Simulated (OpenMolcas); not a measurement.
# H2S (hydrogen sulfide), step by step

Wanted: the energy (HF/pcseg-0), then a single-point energy (FCI/pcseg-0), then the vertical excitations of H2S (hydrogen sulfide). 

Program for the calculation: OpenMolcas 26.06.

1 further run of the same task is left out (set aside as unsound or not needed).

**Measured values to compare with.**

NIST CCCBDB quotes, for the gas: dipole moment 0.97 D.

The results are compared with them further down.

### 1 The system as given

The species is H2S (3 atoms), meant as a singlet with charge 0. As SMILES, `S`. Geometry: relaxed at PBE0-D4/def2-TZVP.

Bond lengths: S1–H2 1.341 Å, S1–H3 1.341 Å. Angles: H2–S1–H3 92.3°.

### 2 A single-point energy at HF/pcseg-0 (run 1)

Input file step1.inp:

```
&GATEWAY
  BasLib = $CurrDir
  Coord
  3
  angstrom
  S        0.495500      -0.280600       0.243900
  H        0.097900       0.997700       0.162400
  H       -0.593400      -0.717100      -0.406300
  Basis = pcseg-0
  Group = NoSym

&SEWARD

&SCF
  PrOrbitals = 1 1
```

The basis set pcseg-0 is read from a file made from the Basis Set Exchange's data (not shown).

Run with:

```console
$ export MOLCAS_MEM=1860
$ pymolcas step1.inp > step1.log
```

Standard output:

```text
--- Start Module: gateway ---
[...]
--- Stop Module: gateway /rc=_RC_ALL_IS_WELL_ ---
--- Start Module: seward ---
[...]
      Basis functions           17
--- Stop Module: seward /rc=_RC_ALL_IS_WELL_ ---
--- Start Module: scf ---
[...]
       Convergence after   9 Iterations
[...]
::    Total SCF energy                               -398.1563411138
[...]
      Total spin, S                                     0.0000000000
[...]
      Total electronic charge=   18.000000
      Total            charge=   -0.000000
[...]
      Dipole Moment (debye):
      Origin of the operator (angstrom)=    0.4514   -0.2556    0.2222
                   X= -1.6615E+00               Y=  9.4102E-01               Z= -8.1782E-01           Total=  2.0772E+00
      Quadrupole Moment (debye*angstrom):
[...]
--- Stop Module: scf /rc=_RC_ALL_IS_WELL_ ---
[...]
```

It took 1.4 s on 1 thread of Arm Neoverse V2, shared host; peak memory 0.37 GiB.

### 3 The energy at FCI/pcseg-0 (run 2)

Input file step2.inp:

```
&GATEWAY
 BasLib
 $CurrDir
 Coord
 3
 angstrom
 S        0.495500      -0.280600       0.243900
 H        0.097900       0.997700       0.162400
 H       -0.593400      -0.717100      -0.406300
 Basis
 pcseg-0
 Group
 NoSym

&SEWARD

&RASSCF
 FileOrb
 $CurrDir/step1.ScfOrb
 Spin
 1
 Nactel
 8 0 0
 Inactive
 5
 Ras2
 12
 CIRoot
 3 3 1
 OrbListing
 Nothing
 OrbAppear
 Compact
 CIOnly
```

The basis set pcseg-0 is read from a file made from the Basis Set Exchange's data (not shown).

Run with:

```console
$ export MOLCAS_MEM=1860
$ pymolcas step2.inp > step2.log
```

Standard output:

```text
[...]
      Basis functions           17
[...]
      Number of active orbitals                 12
[...]
      Spin quantum number                      0.0
[...]
      Active orbitals                           12
[...]
      Number of CSFs                         70785
[...]
      Number of root(s) required                 3
[...]
      printout of CI-coefficients larger than  0.05 for root  1
      energy=    -398.233040
      conf/sym  111111111111     Coeff  Weight
             1  222200000000   0.97805 0.95658
            25  2ud2ud000000  -0.06650 0.00442
            60  220202000000  -0.05023 0.00252
            63  202202000000  -0.06089 0.00371
[...]
      Natural orbitals and occupation numbers for root  1
      sym 1:   1.989349   1.964422   1.969207   1.989652   0.026602   0.034165   0.008312   0.004204   0.003539   0.008558
               0.000950   0.001039
      Natural orbitals and occupation numbers for root  2
      sym 1:   1.990822   1.975540   1.965009   0.997108   0.045006   0.994898   0.007768   0.008656   0.003515   0.003882
               0.002177   0.005619
      Natural orbitals and occupation numbers for root  3
      sym 1:   1.989999   1.954874   1.974035   0.997194   0.992723   0.055924   0.007928   0.005544   0.011119   0.003900
               0.004387   0.002375
[...]
::    RASSCF root number  1 Total energy:   -398.23304034
::    RASSCF root number  2 Total energy:   -397.97328983
::    RASSCF root number  3 Total energy:   -397.96737778
[...]
      Total electronic charge=   18.000000
      Total            charge=   -0.000000
[...]
      Dipole Moment (debye):
      Origin of the operator (angstrom)=    0.4514   -0.2556    0.2222
                   X=  1.0666E+00               Y= -6.1797E-01               Z=  5.2349E-01           Total=  1.3392E+00
      Quadrupole Moment (debye*angstrom):
[...]
```

Run time: 6 s. Hardware: 1 thread of Arm Neoverse V2, shared host; peak memory 0.37 GiB.

The roots found:

```csv
excited state,energy (eV)
1,7.068
2,7.229
```

### 4 The vertical excitations at FCI/pcseg-0 (run 3)

Input file step3.input:

```
* H2S full CI
>>> EXPORT MOLCAS_PRINT=2

&GATEWAY
 BasLib=$CurrDir
 Coord
 3
 angstrom
 S        0.495500      -0.280600       0.243900
 H        0.097900       0.997700       0.162400
 H       -0.593400      -0.717100      -0.406300
 Basis=pcseg-0
 Group=NoSym

&SEWARD

&RASSCF
 FileOrb=$CurrDir/step1.ScfOrb
 Spin=1
 Nactel=8 0 0
 Inactive=5
 Ras2=12
 CIRoot=4 4 1
 OrbListing=Nothing
 OrbAppear=Compact
 CIOnly

&RASSI
 NrOfJobIphs=1 all
```

The basis set pcseg-0 is read from a file made from the Basis Set Exchange's data (not shown).

Run with:

```console
$ export MOLCAS_MEM=1860
$ pymolcas step3.input > step3.log
```

Standard output:

```text
[...]
      Basis functions           17
[...]
      Number of active orbitals                 12
[...]
      Spin quantum number                      0.0
[...]
      Active orbitals                           12
[...]
      Number of CSFs                         70785
[...]
      Number of root(s) required                 4
[...]
      Natural orbitals and occupation numbers for root  1
      sym 1:   1.989349   1.964422   1.969208   1.989652   0.026602   0.034165   0.008312   0.004204   0.003539   0.008558
               0.000950   0.001039
      Natural orbitals and occupation numbers for root  2
      sym 1:   1.990822   1.975540   1.965009   0.997108   0.045006   0.994898   0.007768   0.008656   0.003515   0.003882
               0.002177   0.005619
      Natural orbitals and occupation numbers for root  3
      sym 1:   1.989999   1.954874   1.974035   0.997194   0.992723   0.055924   0.007928   0.005544   0.011119   0.003900
               0.004387   0.002375
      Natural orbitals and occupation numbers for root  4
      sym 1:   1.978036   1.898639   1.148974   1.989014   0.841439   0.104776   0.005771   0.005620   0.011648   0.008626
               0.003955   0.003502
[...]
::    RASSCF root number  1 Total energy:   -398.23304034
::    RASSCF root number  2 Total energy:   -397.97328983
[...]
      Dipole Moment (debye):
      Origin of the operator (angstrom)=    0.4514   -0.2556    0.2222
                   X=  1.2908E+00               Y= -7.2767E-01               Z=  6.3574E-01           Total=  1.6124E+00
      Quadrupole Moment (debye*angstrom):
[...]
::    RASSI State    1     Total energy:    -398.23304033786081
::    RASSI State    2     Total energy:    -397.97328983086084
::    RASSI State    3     Total energy:    -397.96737778094803
::    RASSI State    4     Total energy:    -397.85358340928610
[...]
```

It took 35 s on 1 thread of Arm Neoverse V2, shared host; peak memory 0.37 GiB.

The roots found:

| excited state | energy (eV) | strength |
| --- | --- | --- |
| 1 | 7.068 | 0.0000 |
| 2 | 7.229 | 0.0000 |
| 3 | 10.326 | 0.1991 |

### 5 What came out

```
                                                             quantity          value
                                      run 1, HF/pcseg-0: total energy  -398.15634 Eh
                                     run 1, HF/pcseg-0: dipole moment         2.08 D
                                       run 1, HF/pcseg-0: HOMO energy      -10.69 eV
                                       run 1, HF/pcseg-0: LUMO energy        4.57 eV
                                     run 1, HF/pcseg-0: HOMO–LUMO gap       15.26 eV
                                     run 2, FCI/pcseg-0: total energy  -398.23304 Eh
                       run 2, FCI/pcseg-0: dipole moment (CI density)         1.94 D
run 2, FCI/pcseg-0: lowest excitation energy within this active space        7.07 eV
```

Mulliken charges (run 1, HF/pcseg-0) run from -0.29 on S1 to +0.15 on H2; they depend strongly on the basis. At HF/pcseg-0: The measured dipole moment is 0.97 D (NIST CCCBDB); the computed value is 1.11 D (114 %) too high. The basis has no diffuse functions, so Rydberg states are missing or pushed up, and the true lowest state may lie lower. The brightest of the 3 transitions from the ground state lies at 10.33 eV (120 nm, f = 0.199); the lowest, at 7.07 eV, has f = 0.000.
